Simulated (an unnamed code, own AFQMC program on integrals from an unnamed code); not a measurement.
**B₂SiH (quartet): AFQMC on the coupled-cluster ladder at distance B2–Si3 = 5.474 Å, cc-pVDZ**

How near does AFQMC come to the top of the ladder for B₂SiH (quartet)?

Computed with the unnamed code, Gaussian basis, and an in-house AFQMC program on its integrals; all values are calculated. Level: cc-pVDZ, frozen cores.

The runs, in order: PBE (unrestricted); r2SCAN (unrestricted); PBE0 (unrestricted); B3LYP (unrestricted); wB97M-V (unrestricted); B2PLYP (unrestricted); CCSD(T) on UHF; CCSDT(Q) on UHF; Phaseless AFQMC, CISD trial on UHF; Phaseless AFQMC, single-determinant trial on UHF; CCSD(T) on ROHF; CCSDT(Q) on ROHF; Phaseless AFQMC, CISD trial on ROHF; Phaseless AFQMC, single-determinant trial on ROHF.

### 1 The geometry

The geometry derives from a PBE0/def2-TZVP stationary point (not a proven minimum). One bond is set to the value named and the two fragments are kept rigid.

4 atoms, charge 0, spin multiplicity 4.

Atoms are counted from 1 here; the program's logs count them from 0.

Bond lengths: B1–B2 1.579 Å, B2–H4 1.210 Å. Angles: B1–B2–H4 115.9°.

### 2 PBE (unrestricted)

in.yaml

```yaml
crystal:
  periodic: [false, false, false]
  atoms:
    - {symbol: B, position_ang: [0.000000, 0.075647, 4.021219]}
    - {symbol: B, position_ang: [0.000000, 0.861997, 2.651416]}
    - {symbol: Si, position_ang: [0.000000, -0.435183, -2.666666]}
    - {symbol: H, position_ang: [0.000000, 2.069037, 2.735073]}
basis:
  gaussian: {orbitals: cc-pVDZ}
magnetization: {spin_polarized: true, initial_magnetization: 3}
hamiltonian: {xc: {name: PBE}}
output: {orbitals: {seedname: orbitals}}
```

Launch:

```
dft run in.yaml --threads 1 --pin off --events-out ev --progress --plain --max-ram 1843MiB
```

Standard output:

```text
Functional definition: PBE
  name "PBE"
  cite "Perdew, Burke & Ernzerhof, Phys. Rev. Lett. 77, 3865 (1996) doi:10.1103/PhysRevLett.77.3865"
  parent pbe
  parameter kappa = 0.804
  parameter beta = 0.06672455060314922
  exchange = pbe_x(kappa = kappa, mu = beta*pi^2/3)
  correlation = pbe_c(beta = beta)
604 factors; their error is unknown
mean field evaluation 1: about -9220.5860 eV, gradient 2.2e1 eV
mean field evaluation 2: about -9008.1386 eV, gradient 7.3e1 eV
mean field evaluation 4: about -9223.9341 eV, gradient 1.2e1 eV
mean field evaluation 8: about -9223.9340 eV, gradient 1.2e1 eV
mean field evaluation 16: about -9229.6197 eV, gradient 1.2e0 eV
mean field evaluation 32: about -9229.9241 eV, gradient 4.0e-5 eV
mean field evaluation 64: about -9154.7190 eV, gradient 4.4e1 eV
mean field evaluation 96: about -9229.9237 eV, gradient 1.1e-1 eV
mean field evaluation 128: about -9229.8095 eV, gradient 2.3e-2 eV
mean field evaluation 160: about -9222.7080 eV, gradient 1.3e1 eV
mean field evaluation 192: about -9229.8790 eV, gradient 1.6e0 eV
mean field evaluation 224: about -9229.9037 eV, gradient 7.4e-2 eV
mean field evaluation 256: about -9229.9242 eV, gradient 9.6e-2 eV
mean field -9229.92416111 eV, -339.1934566534 hartree, gradient 2.5e-6 eV, S^2 4.464780; 13 other end points of the search recorded, 0 dependent functions left out
reference -9229.92420098 eV, -339.1934581186 hartree; 14, 11 occupied and 37, 40 virtual orbitals, 604 factors
Total energy: -9229.92420098 eV, -339.1934581186 hartree
```

Wall time 35 s (1 thread of Arm Neoverse V1, shared host).

From the report: ⟨S²⟩ of the determinant 4.465 (pure quartet: 3.75). The determinant is far from a pure spin state, so its energy mixes those of several spin states (harmless only where they are near-degenerate, as at dissociation).

### 3 r2SCAN (unrestricted)

in.yaml, as its differences from that of step 2:

```diff
@@ -10,3 +10,2 @@
 magnetization: {spin_polarized: true, initial_magnetization: 3}
-hamiltonian: {xc: {name: PBE}}
-output: {orbitals: {seedname: orbitals}}
+hamiltonian: {xc: {name: r2SCAN}}
```

The command is unchanged.

Standard output, shortened:

```text
Functional definition: r2SCAN
  name "r2SCAN"
  cite "Furness, Kaplan, Ning, Perdew & Sun, J. Phys. Chem. Lett. 11, 8208 (2020) doi:10.1021/acs.jpclett.0c02405"
  cite "Furness, Kaplan, Ning, Perdew & Sun, J. Phys. Chem. Lett. 11, 9248 (2020) doi:10.1021/acs.jpclett.0c03077"
  parent r2scan
[...]
604 factors; their error is unknown
[...]
mean field -9234.78127386 eV, -339.3719522547 hartree, gradient 3.8e-6 eV, S^2 4.604600; 19 other end points of the search recorded, 0 dependent functions left out
reference -9234.78128765 eV, -339.3719527615 hartree; 14, 11 occupied and 37, 40 virtual orbitals, 604 factors
Total energy: -9234.78128765 eV, -339.3719527615 hartree
```

It took 2.4 min on 1 thread of Arm Neoverse V1, shared host.

From the report: ⟨S²⟩ of the determinant 4.605 (pure quartet: 3.75). The determinant is far from a pure spin state, so its energy mixes those of several spin states (harmless only where they are near-degenerate, as at dissociation).

### 4 PBE0 (unrestricted)

in.yaml, as its differences from that of step 3:

```diff
@@ -10,2 +10,3 @@
 magnetization: {spin_polarized: true, initial_magnetization: 3}
-hamiltonian: {xc: {name: r2SCAN}}
+hamiltonian: {xc: {name: PBE0}}
+output: {orbitals: {seedname: orbitals}}
```

Same command.

Standard output, shortened:

```text
Functional definition: PBE0
  name "PBE0"
  cite "Adamo & Barone, J. Chem. Phys. 110, 6158 (1999) doi:10.1063/1.478522"
  cite "Perdew, Burke & Ernzerhof, Phys. Rev. Lett. 77, 3865 (1996) doi:10.1103/PhysRevLett.77.3865"
  parent pbe
[...]
493 factors; integrals over basis functions are off by at most 1.4e-3 eV
[...]
mean field -9231.01206556 eV, -339.2334364045 hartree, gradient 7.7e-6 eV, S^2 4.581108; 21 other end points of the search recorded, 0 dependent functions left out
reference -9231.01209574 eV, -339.2334375137 hartree; 14, 11 occupied and 37, 40 virtual orbitals, 493 factors
Total energy: -9231.01209574 eV, -339.2334375137 hartree
```

It took 43 s on 1 thread of Arm Neoverse V1, shared host.

From the report: ⟨S²⟩ of the determinant 4.581 (pure quartet: 3.75). The determinant is far from a pure spin state, so its energy mixes those of several spin states (harmless only where they are near-degenerate, as at dissociation).

### 5 B3LYP (unrestricted)

in.yaml, as its differences from that of step 4:

```diff
@@ -10,3 +10,2 @@
 magnetization: {spin_polarized: true, initial_magnetization: 3}
-hamiltonian: {xc: {name: PBE0}}
-output: {orbitals: {seedname: orbitals}}
+hamiltonian: {xc: {name: B3LYP}}
```

Same command.

Standard output, shortened:

```text
Functional definition: B3LYP
  name "B3LYP"
  cite "Stephens, Devlin, Chabalowski & Frisch, J. Phys. Chem. 98, 11623 (1994) doi:10.1021/j100096a001"
  cite "Becke, Phys. Rev. A 38, 3098 (1988) doi:10.1103/PhysRevA.38.3098"
  cite "Lee, Yang & Parr, Phys. Rev. B 37, 785 (1988) doi:10.1103/PhysRevB.37.785"
  cite "Vosko, Wilk & Nusair, Can. J. Phys. 58, 1200 (1980) doi:10.1139/p80-159"
[...]
493 factors; integrals over basis functions are off by at most 1.4e-3 eV
[...]
mean field -9237.07653647 eV, -339.4563015998 hartree, gradient 2.8e-6 eV, S^2 4.520382; 14 other end points of the search recorded, 0 dependent functions left out
reference -9237.07679073 eV, -339.4563109439 hartree; 14, 11 occupied and 37, 40 virtual orbitals, 493 factors
Total energy: -9237.07679073 eV, -339.4563109439 hartree
```

It took 30 s on 1 thread of Arm Neoverse V1, shared host.

From the report: ⟨S²⟩ of the determinant 4.520 (pure quartet: 3.75). The determinant is far from a pure spin state, so its energy mixes those of several spin states (harmless only where they are near-degenerate, as at dissociation).

### 6 wB97M-V (unrestricted)

in.yaml, as its differences from that of step 5:

```diff
@@ -10,2 +10,3 @@
 magnetization: {spin_polarized: true, initial_magnetization: 3}
-hamiltonian: {xc: {name: B3LYP}}
+hamiltonian: {xc: {name: wB97M-V}}
+output: {orbitals: {seedname: orbitals}}
```

Launched as before.

Standard output, shortened:

```text
Functional definition: wB97M-V
  name "wB97M-V"
  cite "Mardirossian & Head-Gordon, J. Chem. Phys. 144, 214110 (2016) doi:10.1063/1.4952647"
  cite "Becke, J. Chem. Phys. 107, 8554 (1997) doi:10.1063/1.475007"
  cite "Vydrov & Van Voorhis, J. Chem. Phys. 133, 244103 (2010) doi:10.1063/1.3521275"
  # Of w^i u^j: cxij and so on, Table III.
[...]
  gx(w, u) = 1 - cx + cx01*u + cx10*w
  gss(w, u) = css00 + css04*u^4 + css10*w + css20*w^2 + css43*w^4*u^3
  gos(w, u) = cos00 + cos10*w + (cos20 + cos21*u)*w^2 + (cos60 + cos61*u)*w^6
[...]
      + integral(e_c_pw_mod_opposite_spin*gos(b97_w_opposite, b97_u_opposite)) + vv10(b, c)
493 factors; integrals over basis functions are off by at most 1.4e-3 eV
175 factors; integrals over basis functions are off by at most 1.7e-5 eV
[...]
mean field -9234.78502905 eV, -339.3720902554 hartree, gradient 2.4e-6 eV, S^2 4.443907; 14 other end points of the search recorded, 0 dependent functions left out
reference -9234.78507157 eV, -339.3720918182 hartree; 14, 11 occupied and 37, 40 virtual orbitals, 493 factors
Total energy: -9234.78507157 eV, -339.3720918182 hartree
```

It took 3.1 min on 1 thread of Arm Neoverse V1, shared host.

From the report: ⟨S²⟩ of the determinant 4.444 (pure quartet: 3.75). The determinant is far from a pure spin state, so its energy mixes those of several spin states (harmless only where they are near-degenerate, as at dissociation).

### 7 B2PLYP (unrestricted)

in.yaml, as its differences from that of step 6:

```diff
@@ -10,3 +10,3 @@
 magnetization: {spin_polarized: true, initial_magnetization: 3}
-hamiltonian: {xc: {name: wB97M-V}}
-output: {orbitals: {seedname: orbitals}}
+hamiltonian: {xc: {name: B2PLYP}}
+correlation: {electrons: outside_noble_gas}
```

The command is unchanged.

Standard output, shortened:

```text
Functional definition: B2PLYP
  name "B2PLYP"
  cite "Grimme, J. Chem. Phys. 124, 034108 (2006) doi:10.1063/1.2148954"
  cite "Becke, Phys. Rev. A 38, 3098 (1988) doi:10.1103/PhysRevA.38.3098"
  cite "Lee, Yang & Parr, Phys. Rev. B 37, 785 (1988) doi:10.1103/PhysRevB.37.785"
[...]
493 factors; integrals over basis functions are off by at most 1.4e-3 eV
[...]
mean field -9229.83231133 eV, -339.1900812363 hartree, gradient 2.0e-10 eV, S^2 4.633839; 19 other end points of the search recorded, 0 dependent functions left out
7 core orbitals not correlated: weight in the atoms' cores, before any rotation towards them, 1.000 or more for the frozen orbitals, at most 0.000 for the correlated occupied ones
reference -9229.83247362 eV, -339.1900872004 hartree; 7, 4 occupied and 37, 40 virtual orbitals, 493 factors
second order -5.24430197 eV of doubles, -0.00000000 eV of singles
Total energy: -9231.24843515 eV, -339.2421228269 hartree
```

It took 53 s on 1 thread of Arm Neoverse V1, shared host.

From the report: ⟨S²⟩ of the determinant 4.634 (pure quartet: 3.75). The determinant is far from a pure spin state, so its energy mixes those of several spin states (harmless only where they are near-degenerate, as at dissociation).

### 8 CCSD(T) on UHF

in.yaml, as its differences from that of step 7:

```diff
@@ -10,3 +10,2 @@
 magnetization: {spin_polarized: true, initial_magnetization: 3}
-hamiltonian: {xc: {name: B2PLYP}}
-correlation: {electrons: outside_noble_gas}
+correlation: {method: ccsd_t, electrons: outside_noble_gas, hamiltonian_folder: ham}
```

The command is unchanged.

Standard output, shortened:

```text
Functional definition: HF
  name "HF"
  cite "Fock, Z. Phys. 61, 126 (1930) doi:10.1007/BF01340294"
  parent pbe
[...]
493 factors; integrals over basis functions are off by at most 1.4e-3 eV
[...]
mean field -9213.95068777 eV, -338.6064423354 hartree, gradient 7.9e-9 eV, S^2 4.719139; 62 other end points of the search recorded, 0 dependent functions left out
determinant -9213.95068777 eV, -338.6064423354 hartree, with singles and doubles -9219.22577751 eV, -338.8002983079 hartree
determinant -9213.94272205 eV, -338.6061496007 hartree, with singles and doubles -9219.22511837 eV, -338.8002740848 hartree
determinant -9213.94250707 eV, -338.6061417001 hartree, with singles and doubles -9219.22523732 eV, -338.8002784561 hartree
determinant -9213.87310451 eV, -338.6035912034 hartree, with singles and doubles -9219.05130775 eV, -338.7938866623 hartree
[...]
determinant -9212.60180430 eV, -338.5568717821 hartree, with singles and doubles -9219.06309615 eV, -338.7943198783 hartree
determinant -9212.60119886 eV, -338.5568495329 hartree, with singles and doubles -9219.06266439 eV, -338.7943040112 hartree
determinant -9212.57579874 eV, -338.5559160954 hartree, with no singles and doubles
7 core orbitals not correlated: weight in the atoms' cores, before any rotation towards them, 1.000 or more for the frozen orbitals, at most 0.000 for the correlated occupied ones
reference -9213.94250707 eV, -338.6061417001 hartree; 7, 4 occupied and 37, 40 virtual orbitals, 493 factors
second order -3.83187352 eV of doubles, -0.00000000 eV of singles
cycle   1  -5.29376570 eV  change    6.9e-6 eV  update   5.2e-6
cycle   2  -5.29376172 eV  change    4.0e-6 eV  update   4.2e-6
perturbative correction -0.18560332 eV, -0.0068207962 hartree
WARN: the results are in doubt because among natural orbitals the method converges to other amplitudes
Total energy: -9219.42187211 eV, -338.8075046513 hartree
In doubt: among natural orbitals the method converges to other amplitudes
```

Run time: 97 s. Hardware: 1 thread of Arm Neoverse V1, shared host.

From the report: ⟨S²⟩ of the determinant 4.717 (pure quartet: 3.75); correlation -5.4794 eV; T1 0.050; largest double amplitude 0.11. The determinant is far from a pure spin state, so its energy mixes those of several spin states (harmless only where they are near-degenerate, as at dissociation). Mind the lines of doubt at the end of the log.

This run also writes the integrals to the folder ham.

### 9 CCSDT(Q) on UHF

in.yaml, as its differences from that of step 8:

```diff
@@ -10,2 +10,2 @@
 magnetization: {spin_polarized: true, initial_magnetization: 3}
-correlation: {method: ccsd_t, electrons: outside_noble_gas, hamiltonian_folder: ham}
+correlation: {method: ccsdt_q, electrons: outside_noble_gas}
```

Launched as before.

Standard output, shortened:

```text
Functional definition: HF
  name "HF"
  cite "Fock, Z. Phys. 61, 126 (1930) doi:10.1007/BF01340294"
  parent pbe
[...]
915 factors; integrals over basis functions are off by at most 2.2e-7 eV
[...]
mean field -9213.95069882 eV, -338.6064427414 hartree, gradient 8.0e-9 eV, S^2 4.719139; 64 other end points of the search recorded, 0 dependent functions left out
determinant -9213.95069882 eV, -338.6064427414 hartree, with singles and doubles -9219.22579063 eV, -338.8002987900 hartree
determinant -9213.94273407 eV, -338.6061500422 hartree, with singles and doubles -9219.22513241 eV, -338.8002746007 hartree
determinant -9213.94251903 eV, -338.6061421399 hartree, with singles and doubles -9219.22525197 eV, -338.8002789945 hartree
determinant -9213.87312177 eV, -338.6035918376 hartree, with singles and doubles -9219.05132682 eV, -338.7938873634 hartree
[...]
determinant -9212.60182145 eV, -338.5568724125 hartree, with singles and doubles -9219.06307558 eV, -338.7943191223 hartree
determinant -9212.60121667 eV, -338.5568501871 hartree, with singles and doubles -9219.06267720 eV, -338.7943044820 hartree
determinant -9212.57580937 eV, -338.5559164861 hartree, with no singles and doubles
7 core orbitals not correlated: weight in the atoms' cores, before any rotation towards them, 1.000 or more for the frozen orbitals, at most 0.000 for the correlated occupied ones
reference -9213.94251903 eV, -338.6061421399 hartree; 7, 4 occupied and 37, 40 virtual orbitals, 915 factors
second order -3.83188845 eV of doubles, -0.00000000 eV of singles
cycle   1  -4.70523755 eV  change   -8.7e-1 eV  update   9.6e-2
[...]
cycle  91  -5.63468749 eV  change    1.8e-7 eV  update   8.7e-7
perturbative correction -0.06343396 eV, -0.0023311550 hartree
WARN: the results are in doubt because among natural orbitals the method converges to other amplitudes
Total energy: -9219.64064048 eV, -338.8155442409 hartree
In doubt: among natural orbitals the method converges to other amplitudes
```

It took 4.2 min on 1 thread of Arm Neoverse V1, shared host; peak memory 0.45 GiB.

From the report: ⟨S²⟩ of the determinant 4.717 (pure quartet: 3.75); correlation -5.6981 eV; T1 0.057; largest double amplitude 0.56. The determinant is far from a pure spin state, so its energy mixes those of several spin states (harmless only where they are near-degenerate, as at dissociation). Mind the lines of doubt at the end of the log.

### 10 Phaseless AFQMC, CISD trial on UHF

It reads the integrals that the CCSD(T) run on this determinant wrote.

Launch:

```
afqmc ham --method phaseless --trial cisd --walkers 60 --populations 1 --least-time 40 --time-step 0.005 --steps-per-block 50 --equilibration-blocks 40 --max-blocks 300 --target-error 0.0008 --factor-cut 1e-05 --start spin_pure --seed 1808 --release-times 0.24,0.51,0.99,1.62,2.4 --release-step 0.03 --release-every 4 --taylor-order 6
```

Standard output:

```text
orbitals 44  electrons 7 4  factors 309 of 493
reference energy -338.60614170 Eh
CCSD correlation -0.19454182 Eh in 24 cycles, weight of the determinant in the CISD state 0.8006
energy of the start -338.775542 Eh
 block  time / (1/Eh)  mean weight  energy / Eh
     1     0.250  0.9997  -338.781742
     2     0.500  1.0004  -338.788179
     3     0.750  0.9988  -338.790382
     4     1.000  1.0001  -338.794608
     5     1.250  1.0006  -338.795432
     6     1.500  0.9977  -338.798260
     7     1.750  1.0000  -338.800890
     8     2.000  0.9983  -338.804057
     9     2.250  0.9994  -338.803843
    10     2.500  1.0017  -338.804797
    13     3.250  0.9992  -338.811718
    19     4.750  1.0009  -338.801570
    25     6.250  0.9986  -338.813334
    31     7.750  0.9999  -338.807941
    37     9.250  0.9989  -338.803674
    43    10.750  1.0008  -338.828086
    49    12.250  0.9991  -338.809953
    55    13.750  1.0009  -338.805732
    61    15.250  1.0002  -338.806441
    67    16.750  0.9981  -338.804111
    73    18.250  1.0034  -338.807405
    79    19.750  0.9978  -338.802966
    85    21.250  1.0020  -338.810615
    91    22.750  1.0006  -338.821039
    97    24.250  0.9988  -338.798145
   103    25.750  0.9999  -338.799395
   109    27.250  1.0002  -338.800358
   115    28.750  0.9998  -338.810999
   121    30.250  0.9996  -338.798662
   127    31.750  0.9976  -338.808369
   133    33.250  1.0002  -338.811103
   139    34.750  0.9984  -338.808284
   145    36.250  0.9979  -338.812011
   151    37.750  0.9996  -338.807121
   157    39.250  0.9989  -338.801856
   163    40.750  0.9981  -338.801096
   169    42.250  1.0023  -338.799707
   175    43.750  0.9995  -338.804619
   181    45.250  1.0014  -338.800202
   187    46.750  1.0001  -338.808237
   193    48.250  1.0012  -338.806341
   199    49.750  1.0000  -338.812379
   205    51.250  1.0019  -338.807978
   211    52.750  1.0015  -338.808915
   217    54.250  0.9988  -338.805146
   223    55.750  1.0004  -338.802514
   229    57.250  1.0015  -338.806969
   235    58.750  1.0012  -338.817552
   241    60.250  1.0002  -338.805279
   247    61.750  0.9988  -338.806699
blocks merged  error / Eh  count
     1  0.000417  210
     2  0.000535  105
     4  0.000692  52
     8  0.000743  26
    16  0.000833  13
released: time / (1/Eh)  energy / Eh  error  mean overlap
  0.24  -338.806011  0.000734  1.0037
  0.51  -338.807049  0.000917  1.0057
  0.99  -338.808094  0.000819  1.0093
  1.62  -338.809565  0.000912  1.0081
  2.40  -338.810521  0.001287  0.9710
energy -338.806130 +/- 0.000743 Eh
```

Energy -9219.3845 ± 0.0202 eV. Caveats: constraint bias not in the error; other amplitudes.

### 11 Phaseless AFQMC, single-determinant trial on UHF

It reads the integrals that the CCSD(T) run on this determinant wrote.

Launch:

```
afqmc ham --method phaseless --trial hf --walkers 120 --populations 1 --least-time 40 --time-step 0.005 --steps-per-block 20 --equilibration-blocks 160 --max-blocks 600 --target-error 0.0024000000000000002 --factor-cut 1e-05 --start spin_pure --seed 3200 --taylor-order 6
```

Standard output:

```text
orbitals 44  electrons 7 4  factors 309 of 493
reference energy -338.60614170 Eh
CCSD correlation -0.19454182 Eh in 24 cycles, weight of the determinant in the CISD state 0.8006
energy of the start -338.608302 Eh
 block  time / (1/Eh)  mean weight  energy / Eh
     1     0.100  1.0002  -338.636053
     2     0.200  1.0019  -338.658772
     3     0.300  1.0013  -338.678440
     4     0.400  0.9996  -338.693180
     5     0.500  1.0012  -338.707121
     6     0.600  1.0014  -338.719711
     7     0.700  1.0013  -338.729760
     8     0.800  1.0014  -338.743254
     9     0.900  0.9998  -338.749292
    10     1.000  1.0007  -338.756010
    15     1.500  1.0000  -338.772887
    29     2.900  1.0002  -338.806744
    43     4.300  0.9988  -338.787178
    57     5.700  0.9993  -338.794553
    71     7.100  0.9991  -338.812524
    85     8.500  1.0006  -338.801566
    99     9.900  0.9992  -338.815431
   113    11.300  0.9998  -338.826051
   127    12.700  1.0023  -338.788766
   141    14.100  1.0015  -338.806729
   155    15.500  1.0018  -338.810085
   169    16.900  0.9999  -338.813526
   183    18.300  1.0021  -338.809730
   197    19.700  0.9996  -338.799784
   211    21.100  1.0018  -338.829159
   225    22.500  0.9991  -338.800225
   239    23.900  1.0004  -338.810936
   253    25.300  0.9993  -338.803992
   267    26.700  1.0004  -338.804197
   281    28.100  1.0001  -338.795945
   295    29.500  0.9995  -338.803474
   309    30.900  0.9993  -338.809277
   323    32.300  0.9998  -338.791506
   337    33.700  0.9997  -338.792973
   351    35.100  0.9990  -338.816064
   365    36.500  1.0001  -338.812163
   379    37.900  1.0012  -338.821542
   393    39.300  1.0013  -338.841119
   407    40.700  1.0006  -338.813167
   421    42.100  1.0001  -338.796955
   435    43.500  0.9997  -338.806578
   449    44.900  0.9997  -338.810215
   463    46.300  0.9996  -338.785442
   477    47.700  0.9985  -338.823745
   491    49.100  0.9985  -338.802658
   505    50.500  1.0008  -338.807711
   519    51.900  1.0019  -338.776187
   533    53.300  0.9935  -338.798516
   547    54.700  1.0007  -338.789711
blocks merged  error / Eh  count
     1  0.000734  400
     2  0.000989  200
     4  0.001330  100
     8  0.001750  50
    16  0.002102  25
    32  0.002541  12
energy -338.805266 +/- 0.002102 Eh
```

Hardware: 1 thread of Arm Neoverse V1, shared host.

Energy -9219.3610 ± 0.0572 eV. Caveats: constraint bias not in the error; other amplitudes. The error still grows with block length (0.0476 to 0.0691 eV), so the bar may be too small.

(Part 1 of 2 ends here.)
